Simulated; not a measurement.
# AlH₄+ (singlet): trial inputs and their diagnosis at scale of all distances = 1.765

3 inputs are run for AlH₄+ (singlet) as typed; the log has to tell whether the result can be used and what must change.

The runs use an electronic-structure code, Gaussian basis; the settings change from run to run.

17 further runs of the same task are left out: 6 for a known fault of the program, 10 that didn't finish, 1 set aside as unsound or not needed.

## (1) The geometry

The geometry derives from a PBE0/def2-TZVP stationary point (not a proven minimum). All distances are scaled together.

5 atoms, charge 1, spin multiplicity 1.

Atoms are counted from 1 here; the program's logs count them from 0.

No contacts short enough for the rule that draws bonds.

Geometry (Å):

```xyz
5
AlH4
Al    0.00000    0.00000   -0.20936
H     0.00000   -0.67916    3.39309
H     0.00000    0.67916    3.39309
H     0.00000    2.71269   -0.59087
H     0.00000   -2.71269   -0.59087
```

## (2) Try 1

Contents of in.yaml:

```yaml
crystal:
  periodic: [false, false, false]
  atoms:
    - {symbol: Al, position_ang: [0.000000, 0.000000, -0.209363]}
    - {symbol: H, position_ang: [0.000000, -0.679158, 3.393091]}
    - {symbol: H, position_ang: [0.000000, 0.679161, 3.393090]}
    - {symbol: H, position_ang: [0.000000, 2.712690, -0.590872]}
    - {symbol: H, position_ang: [0.000000, -2.712691, -0.590869]}
basis:
  gaussian: {orbitals: STO-3G}
total_charge: 1
correlation: {method: fic_mrcisd_q_relaxed, electrons: outside_noble_gas, active_space: {window: {electrons: 6, orbitals: 5}, states: [{multiplicity: 1, weights: [1, 0.5, 1, 0.5]}]}}
```

Command:

```sh
$ dft run in.yaml --threads 1 --pin off --events-out ev --progress --plain --max-ram 2393MiB
```

Standard output:

```text
Functional definition: HF
  name "HF"
  cite "Fock, Z. Phys. 61, 126 (1930) doi:10.1007/BF01340294"
  parent pbe
  exchange = exact_x
  correlation = 0
187 factors; integrals over basis functions are off by at most 5.8e-8 eV
mean field evaluation 1: about -6544.0818 eV, gradient 7.1e0 eV
mean field evaluation 2: about -6544.0580 eV, gradient 7.1e0 eV
mean field evaluation 4: about -6544.6340 eV, gradient 9.4e-1 eV
mean field evaluation 8: about -6544.6531 eV, gradient 1.1e-3 eV
mean field -6544.65314388 eV, -240.5115669125 hartree, gradient 2.3e-6 eV, S^2 0.000000; 0 other end points of the search recorded, 0 dependent functions left out; unrestricted orbitals would lower it
[... 1 line left out ...]
state -6552.79057585 eV, -240.8106120216 hartree
state -6548.57183467 eV, -240.6555761428 hartree
state -6542.82382292 eV, -240.4443406069 hartree
state -6540.57157505 eV, -240.3615720245 hartree
contracted CI cycle   1: correlation 0.00000000 eV, 0.0000000000 hartree, residual 5.69e0 eV
contracted CI cycle   2: correlation -1.48918100 eV, -0.0547263924 hartree, residual 2.53e0 eV
contracted CI cycle   3: correlation -1.71492297 eV, -0.0630222569 hartree, residual 1.07e0 eV
contracted CI cycle   4: correlation -1.75402747 eV, -0.0644593207 hartree, residual 2.56e-1 eV
contracted CI cycle   5: correlation -1.75611716 eV, -0.0645361152 hartree, residual 9.76e-2 eV
contracted CI cycle   6: correlation -1.75639081 eV, -0.0645461719 hartree, residual 3.27e-2 eV
contracted CI cycle   7: correlation -1.75642055 eV, -0.0645472645 hartree, residual 1.21e-2 eV
contracted CI cycle   8: correlation -1.75642730 eV, -0.0645475129 hartree, residual 7.00e-3 eV
contracted CI cycle   9: correlation -1.75642922 eV, -0.0645475832 hartree, residual 3.40e-3 eV
contracted CI cycle  10: correlation -1.75642960 eV, -0.0645475972 hartree, residual 1.23e-3 eV
contracted CI cycle  11: correlation -1.75642965 eV, -0.0645475989 hartree, residual 4.36e-4 eV
state -6552.79057585 eV, -240.8106120216 hartree; corrected -6554.72127914 eV, -240.8815640588 hartree
contracted CI cycle   1: correlation 0.00000000 eV, 0.0000000000 hartree, residual 5.36e0 eV
contracted CI cycle   2: correlation -1.57513849 eV, -0.0578852717 hartree, residual 1.41e0 eV
contracted CI cycle   3: correlation -1.67209351 eV, -0.0614483032 hartree, residual 2.31e-1 eV
contracted CI cycle   4: correlation -1.67396157 eV, -0.0615169532 hartree, residual 4.80e-2 eV
contracted CI cycle   5: correlation -1.67403517 eV, -0.0615196577 hartree, residual 1.72e-2 eV
contracted CI cycle   6: correlation -1.67404498 eV, -0.0615200184 hartree, residual 7.63e-3 eV
contracted CI cycle   7: correlation -1.67404823 eV, -0.0615201376 hartree, residual 5.37e-3 eV
contracted CI cycle   8: correlation -1.67405374 eV, -0.0615203402 hartree, residual 1.30e-2 eV
contracted CI cycle   9: correlation -1.67404381 eV, -0.0615199755 hartree, residual 1.14e-2 eV
contracted CI cycle  10: correlation -1.67404752 eV, -0.0615201115 hartree, residual 2.91e-3 eV
contracted CI cycle  11: correlation -1.67404798 eV, -0.0615201285 hartree, residual 1.42e-3 eV
contracted CI cycle  12: correlation -1.67404811 eV, -0.0615201334 hartree, residual 1.06e-3 eV
contracted CI cycle  13: correlation -1.67404821 eV, -0.0615201370 hartree, residual 8.21e-4 eV
state -6548.57183467 eV, -240.6555761428 hartree; corrected -6550.41515216 eV, -240.7233168110 hartree
contracted CI cycle   1: correlation -0.00000000 eV, -0.0000000000 hartree, residual 5.75e0 eV
contracted CI cycle   2: correlation 4.72546264 eV, 0.1736575489 hartree, residual 2.99e0 eV
contracted CI cycle   3: correlation 4.50999509 eV, 0.1657392627 hartree, residual 2.70e0 eV
contracted CI cycle   4: correlation -5.28581631 eV, -0.1942501665 hartree, residual 3.80e0 eV
contracted CI cycle   5: correlation 4.27800565 eV, 0.1572138078 hartree, residual 4.24e0 eV
contracted CI cycle   6: correlation 4.41767932 eV, 0.1623467207 hartree, residual 2.56e0 eV
[... 942 lines left out ...]
contracted CI cycle  12: correlation -1.89881674 eV, -0.0697802282 hartree, residual 4.56e-2 eV
contracted CI cycle  13: correlation -1.89892107 eV, -0.0697840622 hartree, residual 2.59e-2 eV
contracted CI cycle  14: correlation -1.89918660 eV, -0.0697938202 hartree, residual 1.07e-1 eV
contracted CI cycle  15: correlation -1.89881447 eV, -0.0697801447 hartree, residual 4.00e-2 eV
contracted CI cycle  16: correlation -1.89887329 eV, -0.0697823063 hartree, residual 1.64e-2 eV
contracted CI cycle  17: correlation -1.89889535 eV, -0.0697831168 hartree, residual 1.36e-2 eV
contracted CI cycle  18: correlation -1.89891697 eV, -0.0697839115 hartree, residual 1.65e-2 eV
contracted CI cycle  19: correlation -1.89894081 eV, -0.0697847875 hartree, residual 1.91e-2 eV
contracted CI cycle  20: correlation -1.90054448 eV, -0.0698437212 hartree, residual 7.20e-1 eV
contracted CI cycle  21: correlation -1.89891013 eV, -0.0697836602 hartree, residual 2.22e-2 eV
contracted CI cycle  22: correlation -1.89893491 eV, -0.0697845709 hartree, residual 1.57e-2 eV
contracted CI cycle  23: correlation -1.89895968 eV, -0.0697854811 hartree, residual 1.35e-2 eV
contracted CI cycle  24: correlation -1.89897452 eV, -0.0697860263 hartree, residual 1.26e-2 eV
contracted CI cycle  25: correlation -1.89898878 eV, -0.0697865504 hartree, residual 1.38e-2 eV
contracted CI cycle  26: correlation -1.89809438 eV, -0.0697536819 hartree, residual 6.52e-1 eV
contracted CI cycle  27: correlation -1.89897616 eV, -0.0697860867 hartree, residual 1.16e-2 eV
contracted CI cycle  28: correlation -1.89898182 eV, -0.0697862947 hartree, residual 5.20e-3 eV
contracted CI cycle  29: correlation -1.89898342 eV, -0.0697863535 hartree, residual 2.70e-3 eV
contracted CI cycle  30: correlation -1.89898404 eV, -0.0697863763 hartree, residual 2.63e-3 eV
contracted CI cycle  31: correlation -1.89897996 eV, -0.0697862263 hartree, residual 1.51e-2 eV
contracted CI cycle  32: correlation -1.89898322 eV, -0.0697863461 hartree, residual 1.71e-3 eV
contracted CI cycle  33: correlation -1.89898342 eV, -0.0697863534 hartree, residual 1.34e-3 eV
contracted CI cycle  34: correlation -1.89898363 eV, -0.0697863613 hartree, residual 1.85e-3 eV
contracted CI cycle  35: correlation -1.89897702 eV, -0.0697861183 hartree, residual 3.16e-2 eV
contracted CI cycle  36: correlation -1.89898290 eV, -0.0697863343 hartree, residual 1.85e-3 eV
contracted CI cycle  37: correlation -1.89898316 eV, -0.0697863438 hartree, residual 1.75e-3 eV
contracted CI cycle  38: correlation -1.89898045 eV, -0.0697862444 hartree, residual 1.19e-2 eV
contracted CI cycle  39: correlation -1.89898250 eV, -0.0697863199 hartree, residual 1.94e-3 eV
contracted CI cycle  40: correlation -1.89898270 eV, -0.0697863271 hartree, residual 1.22e-3 eV
contracted CI cycle  41: correlation -1.89898283 eV, -0.0697863320 hartree, residual 9.54e-4 eV
contracted CI cycle  42: correlation -1.89898302 eV, -0.0697863387 hartree, residual 2.39e-3 eV
contracted CI cycle  43: correlation -1.89898266 eV, -0.0697863254 hartree, residual 2.00e-3 eV
contracted CI cycle  44: correlation -1.89898279 eV, -0.0697863303 hartree, residual 7.84e-4 eV
contracted CI cycle  45: correlation -1.89898283 eV, -0.0697863318 hartree, residual 7.15e-4 eV
contracted CI cycle  46: correlation -1.89898288 eV, -0.0697863335 hartree, residual 8.03e-4 eV
contracted CI cycle  47: correlation -1.89898298 eV, -0.0697863375 hartree, residual 1.25e-3 eV
contracted CI cycle  48: correlation -1.89899261 eV, -0.0697866913 hartree, residual 9.22e-2 eV
contracted CI cycle  49: correlation -1.89898284 eV, -0.0697863324 hartree, residual 1.22e-3 eV
contracted CI cycle  50: correlation -1.89898294 eV, -0.0697863359 hartree, residual 6.73e-4 eV
contracted CI cycle  51: correlation -1.89898297 eV, -0.0697863369 hartree, residual 4.60e-4 eV
contracted CI cycle  52: correlation -1.89898299 eV, -0.0697863375 hartree, residual 2.78e-4 eV
state -6541.62378482 eV, -240.4002400202 hartree; corrected -6543.72651779 eV, -240.4775140317 hartree
state -6552.06934302 eV, -240.7841072038 hartree; corrected -6554.78854171 eV, -240.8840359125 hartree
state -6547.14624828 eV, -240.6031868092 hartree; corrected -6549.24786948 eV, -240.6804199637 hartree
state -6541.96720374 eV, -240.4128604327 hartree; corrected -6542.70731869 eV, -240.4400591556 hartree
state -6541.62378482 eV, -240.4002400202 hartree; corrected -6543.72651779 eV, -240.4775140317 hartree
WARN: the results are in doubt because the states' residual is 1.1e0 eV, above 1.2e-3 eV
WARN: the results are in doubt because another end's mean lies 0.588 eV lower, and its corrected mean 1.526 eV higher
Total energy: -6547.99435134 eV, -240.6343540219 hartree
In doubt: the states' residual is 1.1e0 eV, above 1.2e-3 eV
In doubt: another end's mean lies 0.588 eV lower, and its corrected mean 1.526 eV higher
```

It took 4.8 s on 1 thread of Arm Neoverse V2, shared host.

Diagnosis: The run did not converge.

## (3) Try 2

Contents of in.yaml:

```yaml
crystal:
  periodic: [false, false, false]
  atoms:
    - {symbol: Al, position_ang: [0.000000, 0.000000, -0.209363]}
    - {symbol: H, position_ang: [0.000000, -0.679158, 3.393091]}
    - {symbol: H, position_ang: [0.000000, 0.679161, 3.393090]}
    - {symbol: H, position_ang: [0.000000, 2.712690, -0.590872]}
    - {symbol: H, position_ang: [0.000000, -2.712691, -0.590869]}
basis:
  gaussian: {orbitals: cc-pVDZ}
total_charge: 1
correlation: {active_space: {ras: {orbitals: [3, 0, 30], electrons: 3, max_holes: 2, max_particles: 2}, fixed_orbitals: true}}
```

Launched as before.

Standard output:

```text
Functional definition: HF
  name "HF"
  cite "Fock, Z. Phys. 61, 126 (1930) doi:10.1007/BF01340294"
  parent pbe
  exchange = exact_x
  correlation = 0
355 factors; integrals over basis functions are off by at most 7.3e-4 eV
mean field evaluation 1: about -6627.4722 eV, gradient 4.8e0 eV
mean field evaluation 2: about -6627.4718 eV, gradient 4.8e0 eV
mean field evaluation 4: about -6627.8609 eV, gradient 8.2e-1 eV
mean field evaluation 8: about -6627.8756 eV, gradient 2.5e-4 eV
mean field -6627.87560644 eV, -243.5699360013 hartree, gradient 7.3e-7 eV, S^2 0.000000; 0 other end points of the search recorded, 0 dependent functions left out
reference -6627.87560644 eV, -243.5699360013 hartree; 8, 8 occupied and 30, 30 virtual orbitals, 355 factors
Error: 3 electrons in 33 orbitals form no window around the highest filled level of the reference
```

Run time: 0.12 s. Hardware: 1 thread of Arm Neoverse V2, shared host.

What is wrong: The run stopped with an error. The electron count of the restricted space is wrong. Cure: count the correlated electrons again.

## (4) Try 3

Contents of in.yaml:

```yaml
crystal:
  periodic: [false, false, false]
  atoms:
    - {symbol: Al, position_ang: [0.000000, 0.000000, -0.209363]}
    - {symbol: H, position_ang: [0.000000, -0.679158, 3.393091]}
    - {symbol: H, position_ang: [0.000000, 0.679161, 3.393090]}
    - {symbol: H, position_ang: [0.000000, 2.712690, -0.590872]}
    - {symbol: H, position_ang: [0.000000, -2.712691, -0.590869]}
basis:
  gaussian: {orbitals: cc-pVDZ}
total_charge: 1
correlation: {active_space: {ras: {orbitals: [3, 0, 30], electrons: 3, max_holes: 2, max_particles: 2}, fixed_orbitals: true}}
accuracy: high
scf: {lower_state_search: off}
```

The command is unchanged.

Standard output:

```text
Functional definition: HF
  name "HF"
  cite "Fock, Z. Phys. 61, 126 (1930) doi:10.1007/BF01340294"
  parent pbe
  exchange = exact_x
  correlation = 0
these checks for a lower state are left out or cut short: stability, starts, cluster_reference, orbital_swaps, neighbouring_geometries, increment
731 factors; integrals over basis functions are off by at most 2.2e-8 eV
mean field evaluation 1: about -6627.4721 eV, gradient 4.8e0 eV
mean field evaluation 2: about -6627.4718 eV, gradient 4.8e0 eV
mean field evaluation 4: about -6627.8607 eV, gradient 8.2e-1 eV
mean field evaluation 8: about -6627.8756 eV, gradient 2.9e-4 eV
mean field -6627.87560068 eV, -243.5699357896 hartree, gradient 7.7e-9 eV, S^2 0.000000; 0 other end points of the search recorded, 0 dependent functions left out
reference -6627.87560068 eV, -243.5699357896 hartree; 8, 8 occupied and 30, 30 virtual orbitals, 731 factors
Error: 3 electrons in 33 orbitals form no window around the highest filled level of the reference
```

Wall time 0.24 s (1 thread of Arm Neoverse V2, shared host).

What is wrong: The run stopped with an error. The electron count of the restricted space is wrong. To mend it, count the correlated electrons again.

## (5) How the runs ended

| try | level | ended | cause | time |
| --- | --- | --- | --- | --- |
| 1 | MRCISD+Q(relaxed)(6,5)/STO-3G | not converged | see the log | 4.8 s |
| 2 | CISD/cc-pVDZ | stopped by an error | the electron count of the restricted space is wrong | 0.12 s |
| 3 | CISD/cc-pVDZ | stopped by an error | the electron count of the restricted space is wrong | 0.24 s |

1 not converged, 2 stopped by an error.
